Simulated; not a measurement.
# CF radical: geometry and vibrations

The task is to find a stationary geometry of CF radical, then compute its harmonic vibrations to see whether it is a minimum and to get the zero-point energy and entropy, and look at its orbitals and charge.

Computed with an electronic-structure code, Gaussian basis. Level: UKS PBE0-D4/def2-TZVP.

Levels to be run: relaxation at PBE-D4/def2-SVP; relaxation at PBE0-D4/def2-TZVP; harmonic vibrations at the same level; a single point in def2-TZVPP for the fields.

**Measured values to compare with.**

Liu, Meijer, Perez-Rios, Phys. Chem. Chem. Phys. 22 (2020) 24191 reports, for the gas of CF: dipole moment 0.65 D.

The results are compared with them further down.

## (1) The system as given

SMILES `[C]F`, 2 atoms, charge 0, spin multiplicity 2.

Atoms are counted from 1 here; the program's logs count them from 0.

Bond lengths: C1–F2 1.274 Å.

The start is a force-field geometry with small random shifts, so a cheaper pass at PBE-D4/def2-SVP comes first.

## (2) Optimising with PBE-D4/def2-SVP (cheap first pass)

in.yaml

```yaml
crystal:
  periodic: [false, false, false]
  atoms:
    - {symbol: C, position_ang: [0.000000, 0.000000, 0.000000]}
    - {symbol: F, position_ang: [0.000000, 0.000000, 1.274400]}
basis:
  gaussian: {orbitals: def2-SVP}
magnetization: {spin_polarized: true, initial_magnetization: 1}
hamiltonian: {xc: pbe, dispersion: d4}
relax: {f_tol: 0.03, max_steps: 200}
```

Launch:

```console
$ dft run in.yaml --threads 2 --pin off --events-out ev --progress --plain --max-ram 32768MiB --backend cpu
```

Log, cut to the lines that bear on the results:

```text
Functional definition: PBE
  name "PBE"
  cite "Perdew, Burke & Ernzerhof, Phys. Rev. Lett. 77, 3865 (1996) doi:10.1103/PhysRevLett.77.3865"
  parent pbe
[...]
306 factors; their error is unknown
[...]
mean field -3742.32291881 eV, -137.5278306287 hartree, gradient 7.4e-5 eV, S^2 0.752244; 3 other end points of the search recorded, 0 dependent functions left out
[...]
reference -3742.32293126 eV, -137.5278310861 hartree; 8, 7 occupied and 20, 21 virtual orbitals, 306 factors
relax step   1: F+E_penalty+E_count = -3742.33138239 eV  Δ(F+E_penalty+E_count) = +0.000e0 eV  max|allowed force component| = 4.011e-1 eV/Å  Δτ_max = 0.0000 Å  (45 SCF iters, accepted)
[...]
relax step   2: F+E_penalty+E_count = -3742.33271926 eV  Δ(F+E_penalty+E_count) = -1.337e-3 eV  max|allowed force component| = 1.771e-1 eV/Å  Δτ_max = 0.0023 Å  (28 SCF iters, accepted)
[...]
relax step   3: F+E_penalty+E_count = -3742.33305196 eV  Δ(F+E_penalty+E_count) = -3.327e-4 eV  max|allowed force component| = 4.025e-3 eV/Å  Δτ_max = 0.0018 Å  (28 SCF iters, accepted)
306 factors; their error is unknown
[...]
mean field -3742.32458907 eV, -137.5278920098 hartree, gradient 1.6e-5 eV, S^2 0.752272; 4 other end points of the search recorded, 0 dependent functions left out
[...]
reference -3742.32460152 eV, -137.5278924673 hartree; 8, 7 occupied and 20, 21 virtual orbitals, 306 factors
Total energy: -3742.33306441 eV, -137.5282034728 hartree
Atom 0 at    -0.000000     0.000000    -0.004161 Å, force     0.000000     0.000000    -0.004025 eV/Å
Atom 1 at     0.000000    -0.000000     1.278561 Å, force    -0.000000    -0.000000     0.004025 eV/Å
Dipole moment:    -0.000000     0.000000     0.201898 e Å
```

Wall time 1 s (2 threads of AMD EPYC 7R13, shared host).

Relaxation path:

```
step  energy from step 1 (eV)  largest force component (eV/Å)
   1                   0.0000                          0.4011
   2                  -0.0013                          0.1771
   3                  -0.0017                          0.0040
```

The bond:

```
 bond  before (Å)  after (Å)  change (Å)
C1–F2       1.274      1.283      +0.008
```

## (3) Geometry optimisation, PBE0-D4/def2-TZVP

in.yaml

```yaml
crystal:
  periodic: [false, false, false]
  atoms:
    - {symbol: C, position_ang: [-0.000000, 0.000000, -0.004161]}
    - {symbol: F, position_ang: [0.000000, -0.000000, 1.278561]}
basis:
  gaussian: {orbitals: def2-TZVP}
magnetization: {spin_polarized: true, initial_magnetization: 1}
hamiltonian: {xc: pbe0, dispersion: d4}
relax: {f_tol: 0.005, max_steps: 150}
```

Launched as before.

Log, cut to the lines that bear on the results:

```text
Functional definition: PBE0
  name "PBE0"
  cite "Adamo & Barone, J. Chem. Phys. 110, 6158 (1999) doi:10.1063/1.478522"
  cite "Perdew, Burke & Ernzerhof, Phys. Rev. Lett. 77, 3865 (1996) doi:10.1103/PhysRevLett.77.3865"
  parent pbe
[...]
336 factors; their error is unknown
[...]
mean field -3746.89650020 eV, -137.6959066446 hartree, gradient 6.6e-5 eV, S^2 0.754471; 0 other end points of the search recorded, 0 dependent functions left out
[...]
reference -3746.89651765 eV, -137.6959072860 hartree; 8, 7 occupied and 54, 55 virtual orbitals, 336 factors
relax step   1: F+E_penalty+E_count = -3746.90334206 eV  Δ(F+E_penalty+E_count) = +0.000e0 eV  max|allowed force component| = 6.660e-1 eV/Å  Δτ_max = 0.0000 Å  (27 SCF iters, accepted)
[...]
relax step   3: F+E_penalty+E_count = -3746.90822991 eV  Δ(F+E_penalty+E_count) = -1.032e-3 eV  max|allowed force component| = 1.303e-2 eV/Å  Δτ_max = 0.0034 Å  (31 SCF iters, accepted)
[...]
relax step   4: F+E_penalty+E_count = -3746.90823165 eV  Δ(F+E_penalty+E_count) = -1.740e-6 eV  max|allowed force component| = 9.636e-4 eV/Å  Δτ_max = 0.0001 Å  (33 SCF iters, accepted)
336 factors; their error is unknown
mean field -3746.90138903 eV, -137.6960863059 hartree, gradient 4.6e-5 eV, S^2 0.754419; 1 other end points of the search recorded, 0 dependent functions left out
[...]
reference -3746.90140648 eV, -137.6960869471 hartree; 8, 7 occupied and 54, 55 virtual orbitals, 336 factors
Total energy: -3746.90824910 eV, -137.6963384086 hartree
Atom 0 at     0.000000     0.000000     0.003049 Å, force     0.000000     0.000000     0.000963 eV/Å
Atom 1 at    -0.000000    -0.000000     1.271351 Å, force    -0.000000    -0.000000    -0.000963 eV/Å
Dipole moment:    -0.000000     0.000000     0.167143 e Å
```

Run time: 1.9 s. Hardware: 2 threads of AMD EPYC 7R13, shared host.

The steps of the relaxation:

```
step  energy from step 1 (eV)  largest force component (eV/Å)
   1                   0.0000                          0.6660
   2                  -0.0039                          0.3119
   3                  -0.0049                          0.0130
   4                  -0.0049                          0.0010
```

The bond:

```
 bond  before (Å)  after (Å)  change (Å)
C1–F2       1.283      1.268      -0.014
```

Mulliken charges at the end point, from the run's report:

```
atom  value (e)
  C1       0.02
  F2      -0.02
```

## (4) Force constants and modes

in.yaml

```yaml
crystal:
  periodic: [false, false, false]
  atoms:
    - {symbol: C, position_ang: [0.000000, 0.000000, 0.003049]}
    - {symbol: F, position_ang: [-0.000000, -0.000000, 1.271351]}
basis:
  gaussian: {orbitals: def2-TZVP}
magnetization: {spin_polarized: true, initial_magnetization: 1}
hamiltonian: {xc: pbe0, dispersion: d4}
phonons: {temperatures: {t_min: 298.15, t_max: 900, t_step: 200}}
```

Same command.

Log, cut to the lines that bear on the results:

```text
Functional definition: PBE0
  name "PBE0"
  cite "Adamo & Barone, J. Chem. Phys. 110, 6158 (1999) doi:10.1063/1.478522"
  cite "Perdew, Burke & Ernzerhof, Phys. Rev. Lett. 77, 3865 (1996) doi:10.1103/PhysRevLett.77.3865"
  parent pbe
[...]
336 factors; their error is unknown
[...]
mean field -3746.90138903 eV, -137.6960863059 hartree, gradient 6.4e-5 eV, S^2 0.754419; 0 other end points of the search recorded, 0 dependent functions left out
[...]
reference -3746.90140648 eV, -137.6960869471 hartree; 8, 7 occupied and 54, 55 virtual orbitals, 336 factors
[...]
336 factors; their error is unknown
[...]
mean field -3746.90138903 eV, -137.6960863058 hartree, gradient 7.3e-7 eV, S^2 0.754419; 0 other end points of the search recorded, 0 dependent functions left out
[...]
reference -3746.90140648 eV, -137.6960869470 hartree; 8, 7 occupied and 54, 55 virtual orbitals, 336 factors
[...]
336 factors; their error is unknown
[...]
mean field -3746.90123602 eV, -137.6960806830 hartree, gradient 4.7e-7 eV, S^2 0.754428; 0 other end points of the search recorded, 0 dependent functions left out
[...]
reference -3746.90125347 eV, -137.6960813243 hartree; 8, 7 occupied and 54, 55 virtual orbitals, 336 factors
[...]
336 factors; their error is unknown
mean field -3746.90123903 eV, -137.6960807933 hartree, gradient 2.9e-6 eV, S^2 0.754409; 0 other end points of the search recorded, 0 dependent functions left out
[...]
reference -3746.90125647 eV, -137.6960814345 hartree; 8, 7 occupied and 54, 55 virtual orbitals, 336 factors
Total energy: -3746.90824909 eV, -137.6963384086 hartree
Atom 0 at     0.000000     0.000000     0.003049 Å, force     0.000000     0.000000     0.000994 eV/Å
Atom 1 at     0.000000     0.000000     1.271351 Å, force    -0.000000    -0.000000    -0.000994 eV/Å
Dipole moment:    -0.000000    -0.000000     0.167142 e Å
Vibrations: 1338.44 cm⁻¹, zero-point energy 0.082973 eV
```

Run time: 3.8 s. Hardware: 2 threads of AMD EPYC 7R13, shared host.

Motions are named by where the mode's potential energy lies. The modes, unscaled (a negative number is an imaginary wavenumber):

```
mode  cm⁻¹       motion
   1  1338  C–F stretch
```

From these modes and the moments of inertia (298.15 K, 1 bar, symmetry number 1):

```
                          term            value
             zero-point energy       8.0 kJ/mol
                    H(298) − E      16.7 kJ/mol
entropy, electronic degeneracy   11.5 J/(mol K)
          entropy, translation  151.7 J/(mol K)
             entropy, rotation   49.7 J/(mol K)
            entropy, vibration    0.1 J/(mol K)
                entropy, total  213.0 J/(mol K)
```

## (5) Fields at the relaxed geometry

in.yaml

```yaml
crystal:
  periodic: [false, false, false]
  atoms:
    - {symbol: C, position_ang: [0.000000, 0.000000, 0.003049]}
    - {symbol: F, position_ang: [-0.000000, -0.000000, 1.271351]}
basis:
  gaussian: {orbitals: def2-TZVPP}
magnetization: {spin_polarized: true, initial_magnetization: 1}
hamiltonian: {xc: pbe0, dispersion: d4}
output: {orbitals: {seedname: orbitals}}
```

Same command.

Log:

```text
Functional definition: PBE0
  name "PBE0"
  cite "Adamo & Barone, J. Chem. Phys. 110, 6158 (1999) doi:10.1063/1.478522"
  cite "Perdew, Burke & Ernzerhof, Phys. Rev. Lett. 77, 3865 (1996) doi:10.1103/PhysRevLett.77.3865"
  parent pbe
  parameter a = 0.25
  parameter kappa = 0.804
  parameter beta = 0.06672455060314922
  exchange = (1 - a)*pbe_x(kappa = kappa, mu = beta*pi^2/3) + a*exact_x
  correlation = pbe_c(beta = beta)
336 factors; their error is unknown
mean field evaluation 1: about -3746.5363 eV, gradient 9.7e0 eV
mean field evaluation 2: about -3746.7378 eV, gradient 7.6e0 eV
mean field evaluation 4: about -3746.8848 eV, gradient 6.8e-1 eV
mean field evaluation 8: about -3746.9014 eV, gradient 1.1e-2 eV
mean field -3746.90138903 eV, -137.6960863059 hartree, gradient 6.5e-5 eV, S^2 0.754419; 0 other end points of the search recorded, 0 dependent functions left out
reference -3746.90140648 eV, -137.6960869471 hartree; 8, 7 occupied and 54, 55 virtual orbitals, 336 factors
Total energy: -3746.90824909 eV, -137.6963384086 hartree
```

Wall time 0.41 s (2 threads of AMD EPYC 7R13, shared host).

Orbitals, density, ELF and potential are computed afterwards from the orbital file.

Frontier orbitals at PBE0-D4/def2-TZVPP (alpha spin), with the share of their density that lies nearest to each atom:

```
orbital  energy (eV)           lies on
 HOMO-1       -11.73  C1 82 %; F2 18 %
   HOMO        -6.23  C1 82 %; F2 18 %
   LUMO        -2.74  C1 83 %; F2 17 %
```

ELF in a plane through or near 2 of the atoms.

Ten even steps from '0' (0.00) to '9' (0.94):
```
0000000000000000000000000000
0000000000000000000000000000
0000000000000000000000000000
0000000011000000000000000000
0000001121110000110000000000
0000113444421112232100000000
0000246777642234555311000000
0001468898743467888632000000
0002679998513588889743000000
0003689994443587259853100000
0003689994464587158853100000
0002679998513588889743000000
0001468898743467888632000000
0000246777642234555311000000
0000113444321111222100000000
0000001121110000010000000000
0000000011000000000000000000
0000000000000000000000000000
0000000000000000000000000000
0000000000000000000000000000
```
The map spans 6.5 Å across and 5.2 Å up, centred on the molecule. Atoms in the plane (x, y in Å): C1 (-0.6, 0.0), F2 (0.6, 0.0).

log10 of the density (e/Å³) in the same plane.

Ten even steps from ' ' (-4.0) to '@' (1.2):
```
                                                        
            ......................                      
        ....::::::::::::::::::::::::::....              
      ..::::::------------------------::::..            
      ..::::----==================------::::..          
  ....::----======++++++++++++++++++====----::..        
  ..::::--====++++********************++====--::..      
  ..::--====++++**######**############**++==----..      
..::::--==++++**####%%%%####%%%%@@%%%%##**++==--::      
..::::--==++****##%%@@@@%%%%%%@@@@@@%%##**++==--::      
..::::--==++****##%%@@@@%%%%%%@@@@@@@@##**++==--::      
..::::--==++++**############%%%%@@%%%%##**++==--::      
  ..::--====++++**####################**++==----..      
  ..::::--====++++********************++====--::..      
  ....::----======++++++++++++++++++====----::..        
      ..::::------================------::::..          
      ..::::::------------------------::::..            
        ....::::::::::::::::::::::::::....              
            ......................                      
                                                        
```
The map spans 6.5 Å across and 5.2 Å up, centred on the molecule. Atoms in the plane (x, y in Å): C1 (-0.6, 0.0), F2 (0.6, 0.0).

On the surface of density 0.002 e/bohr³ the electrostatic potential runs, from the 1st to the 99th percentile, from -0.70 to 1.36 V.

The spin density lies nearest to C1 86 %; F2 14 %.

## (6) Results

| quantity | value |
| --- | --- |
| point group | C∞v |
| steps | 3 + 4 |
| shift from the start (rms) | 0.003 Å |
| total energy | -3746.9082 eV |
| dispersion term | -7 meV |
| dipole moment | 0.80 D |
| wavenumber | 1338 cm⁻¹ |
| zero-point energy | 8.0 kJ/mol |
| entropy at 298.15 K | 213.0 J/(mol K) |
| HOMO, LUMO (alpha spin) | -6.23, -2.74 eV |

What this shows: The atoms moved 0.003 Å (rms) from the start; C1–F2 went from 1.274 to 1.268 Å. No mode is imaginary: a true minimum at this level. The stiffest mode, 1338 cm⁻¹, is a C–F stretch. The alpha HOMO lies mostly on C1 82 %; F2 18 % and the LUMO on C1 83 %; F2 17 %. The unpaired spin sits mainly on C1 86 %; F2 14 %.

Measured value: 0.65 D (Liu, Meijer, Perez-Rios, Phys. Chem. Chem. Phys. 22 (2020) 24191); the calculated dipole, 0.80 D, differs by +0.15 D.
